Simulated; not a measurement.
According to DFT-r²SCAN with PAW potentials, Ca in the fcc (Cu type) structure (Fm-3m) relaxes to a = 5.567 Å. Ca has 12 nearest neighbours from 3.94 Å (cuboctahedral).

Electronic character: metallic (no gap).

Measured, for comparison: a (Å) 5.553 [static lattice; 0 K; as given in Gábor I. Csonka, John P. Perdew, Adrienn Ruzsinszky et al., Physical Review B (2009), arXiv:0903.4037] against 5.567. The calculation is for a static lattice.

Symmetry was held in the r²SCAN relaxation.

Potentials: the later of the program's two PAW sets.
